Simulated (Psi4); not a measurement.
# C2H4O (oxirane): revPBE/def2-SVPD

What is the vertical ionisation energy of C2H4O (oxirane) at revPBE/def2-SVPD? 

Program for the calculation: Psi4 1.11.

2 further runs of the same task are left out: 2 set aside as unsound or not needed.

**Measured values to compare with.**

From NIST CCCBDB, for the gas: dipole moment 1.89 D.

The runs below are set against these values where they give the same quantity.

### 1 Starting point

C2H4O: 7 atoms, total charge 0, spin state singlet. SMILES: `C1CO1`. Geometry: relaxed at PBE0-D4/def2-TZVP.

Bond lengths: C1–C2 1.458 Å, C1–O3 1.416 Å, C2–O3 1.416 Å, C1–H4 1.087 Å, C1–H5 1.087 Å, C2–H6 1.087 Å, C2–H7 1.087 Å. Some angles: C1–C2–O3 59.0°, C2–C1–O3 59.0°, C1–O3–C2 62.0°, C1–C2–H6 119.5°, C1–C2–H7 119.5°, O3–C2–H6 115.3°, O3–C2–H7 115.3°, C2–C1–H4 119.5°, C2–C1–H5 119.5°, O3–C1–H4 115.3°.

### 2 Energy and forces at revPBE/def2-SVPD

c2h4o.inp reads:

```
memory 1600 MB

molecule molecule1 {
  0 1
  C     -0.604500    -0.272900    -0.303700
  C      0.650000     0.164200     0.297000
  O     -0.339900     1.100600    -0.086300
  H     -0.619200    -0.584700    -1.344900
  H     -1.378400    -0.703100     0.326900
  H      0.797000     0.054800     1.368500
  H      1.556200     0.173200    -0.303300
  symmetry c1
  no_reorient
  no_com
}

set {
  basis                def2-SVPD
  reference            rks
  puream               true
  e_convergence        1e-09
  d_convergence        1e-08
  scf_type             pk
  dft_radial_points    99
  dft_spherical_points 590
}

e_tot, wfn = gradient('revpbe', return_wfn=True)
print_variables()
```

Run with:

```sh
$ psi4 c2h4o.inp c2h4o.out -n 1
```

c2h4o.out:

```text
[...]
  Running in c1 symmetry.
[...]
  Nuclear repulsion =   75.707398097894199
[...]
  Multiplicity = 1
[...]
  Nalpha       = 12
  Nbeta        = 12
[...]
    Number of basis functions: 95
[...]
   @RKS iter   1:  -153.40909521996531   -1.02950e-02   6.94343e-03 ADIIS/DIIS
[...]
   @RKS iter  11:  -153.64331473960073   -1.64846e-12   3.96842e-09 DIIS
[...]
    Orbital Energies [Eh]
    ---------------------
    Doubly Occupied:
       1A    -18.794950     2A     -9.961983     3A     -9.961814
       4A     -0.996958     5A     -0.604499     6A     -0.572168
       7A     -0.465647     8A     -0.439414     9A     -0.363662
      10A     -0.341913    11A     -0.282412    12A     -0.230451
[...]
  @RKS Final Energy:  -153.64331473960073
   => Energetics <=
    Nuclear Repulsion Energy =             75.7073980978941989
    One-Electron Energy =                -357.6373562123696956
    Two-Electron Energy =                 149.1307938924338714
    DFT Exchange-Correlation Energy =     -20.8441505175591004
    Empirical Dispersion Energy =           0.0000000000000000
    VV10 Nonlocal Energy =                  0.0000000000000000
    Total Energy =                       -153.6433147396007257
[...]
 Multipole Moments:
 ------------------------------------------------------------------------------------
     Multipole            Electronic (a.u.)      Nuclear  (a.u.)        Total (a.u.)
 ------------------------------------------------------------------------------------
 L = 1.  Multiply by 2.5417464519 to convert [e a0] to [Debye]
 Dipole X            :          4.1587525           -3.9506614            0.2080910
 Dipole Y            :        -14.0662010           13.4034495           -0.6627515
 Dipole Z            :          1.3390214           -1.2914388            0.0475825
 Magnitude           :                                                    0.6962798
[...]
  -Total Gradient:
     Atom            X                  Y                   Z
    ------   -----------------  -----------------  -----------------
       1        0.004557873321     0.007690586275     0.002578025281
       2       -0.008036951477     0.003329521663    -0.003415556424
       3        0.006561334821    -0.020863109579     0.001494745081
       4        0.000597703358     0.003710233254     0.011159203024
       5        0.008543595844     0.004935031961    -0.006361724838
       6       -0.002133117853     0.001211730175    -0.011468761769
       7       -0.010087719319    -0.000022650207     0.006014676903
[...]
```

It took 50 s on 1 thread of Intel Xeon Platinum 8259CL at 2.50GHz (Skylake/Cascade Lake), shared host; peak memory 0.73 GiB.

### 3 The doublet cation

input.dat reads:

```
memory 1.6 GB

molecule {
  1 2
  C     -0.604500    -0.272900    -0.303700
  C      0.650000     0.164200     0.297000
  O     -0.339900     1.100600    -0.086300
  H     -0.619200    -0.584700    -1.344900
  H     -1.378400    -0.703100     0.326900
  H      0.797000     0.054800     1.368500
  H      1.556200     0.173200    -0.303300
  units angstrom
  symmetry c1
}

set {
  basis                def2-SVPD
  reference            uks
  puream               true
  e_convergence        1e-09
  d_convergence        1e-08
  scf_type             pk
  dft_radial_points    99
  dft_spherical_points 590
  maxiter              100
}

result, w = gradient('revpbe', return_wfn=True)
```

Run with:

```sh
$ psi4 input.dat output.dat -n 1
```

output.dat, shortened:

```text
[...]
  Running in c1 symmetry.
[...]
  Nuclear repulsion =   75.707398097894185
[...]
  Multiplicity = 2
[...]
  Nalpha       = 12
  Nbeta        = 11
[...]
    Number of basis functions: 95
[...]
   @UKS iter   1:  -153.12844350967794    2.70357e-01   5.48523e-03 ADIIS/DIIS
[...]
   @UKS iter  13:  -153.25860097426786   -7.38964e-13   1.21454e-09 DIIS
[...]
   @S^2 Observed:                7.524791662E-01
[...]
  @UKS Final Energy:  -153.25860097426786
   => Energetics <=
    Nuclear Repulsion Energy =             75.7073980978941847
    One-Electron Energy =                -350.0536526356175955
    Two-Electron Energy =                 141.5849768253135608
    DFT Exchange-Correlation Energy =     -20.4973232618579821
    Empirical Dispersion Energy =           0.0000000000000000
    VV10 Nonlocal Energy =                  0.0000000000000000
    Total Energy =                       -153.2586009742678641
[...]
 Multipole Moments:
 ------------------------------------------------------------------------------------
     Multipole            Electronic (a.u.)      Nuclear  (a.u.)        Total (a.u.)
 ------------------------------------------------------------------------------------
 L = 1.  Multiply by 2.5417464519 to convert [e a0] to [Debye]
 Dipole X            :         -0.4917688            0.7182576            0.2264889
 Dipole Y            :          1.5661707           -2.2872290           -0.7210583
 Dipole Z            :         -0.1124762            0.1643550            0.0518787
 Magnitude           :                                                    0.7575709
[...]
  -Total Gradient:
     Atom            X                  Y                   Z
    ------   -----------------  -----------------  -----------------
       1       -0.005400249580     0.019037097561    -0.001141521883
       2       -0.006449574381     0.018687914269    -0.001610986322
       3        0.007419939894    -0.023627185508     0.001695330347
       4        0.006694078961    -0.000522246375     0.017580451652
       5        0.017600815997     0.001167121648    -0.006469509187
       6       -0.004471174891    -0.006524842775    -0.017031788990
       7       -0.015390884155    -0.008227257486     0.006978684153
[...]
```

Run time: 85 s. Hardware: 1 thread of Intel Xeon Platinum 8259CL at 2.50GHz (Skylake/Cascade Lake), shared host; peak memory 0.73 GiB.

### 4 Results

At revPBE/def2-SVPD:

| quantity | value |
| --- | --- |
| singlet C2H4O: total energy | -153.64331 Eh |
| singlet C2H4O: dipole moment | 1.77 D |
| singlet C2H4O: HOMO energy | -6.27 eV |
| singlet C2H4O: LUMO energy | 0.28 eV |
| singlet C2H4O: HOMO–LUMO gap | 6.55 eV |
| singlet C2H4O: largest force on an atom | 1.127 eV/Å |
| doublet cation: total energy | -153.25860 Eh |
| doublet cation: HOMO energy (highest over α and β) | -15.78 eV |
| doublet cation: LUMO energy (lowest over α and β) | -14.62 eV |
| doublet cation: ⟨S²⟩ | 0.752 |
| doublet cation: largest force on an atom | 1.276 eV/Å |
| vertical ionisation energy (to the doublet cation) | 10.469 eV |

**Reading.** Removing an electron at fixed nuclei costs 10.47 eV (1010 kJ/mol). The largest force (singlet C2H4O) is 1.13 eV/Å: the shape isn't a stationary point for this species at this level. −ε(HOMO) before ionisation, 6.27 eV, is 4.20 eV below this ionisation energy. At revPBE/def2-SVPD: The measured dipole moment is 1.89 D (NIST CCCBDB); the computed value is 0.12 D (6 %) too low.
